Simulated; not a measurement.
In HSE06 (plane waves, PAW), HgS in the zinc blende structure (F-43m) relaxes to a = 5.923 Å. S has 4 nearest neighbours from 2.56 Å (tetrahedral); Hg has 4 nearest neighbours from 2.56 Å (tetrahedral).

It is gapped at this level: 0.37 eV (direct). The valence maximum lies at Γ and the conduction minimum at Γ.

The bulk modulus is 59.4 GPa. Bader charges are S -0.63, Hg +0.63 e.

Measured, for comparison: a (Å) 5.841 [room temperature; 295 K; as given in arXiv:0908.2634] against 5.923. The calculation is for a static lattice.

The cell was relaxed with HSE06 under the symmetry of its start. The hybrid was solved on a coarse mesh, the path and, where they were found, the r²SCAN edge points; its band edges are the extreme levels among these. Spin–orbit coupling is left out wherever it is not named.

Potentials: the later of the program's two PAW sets.
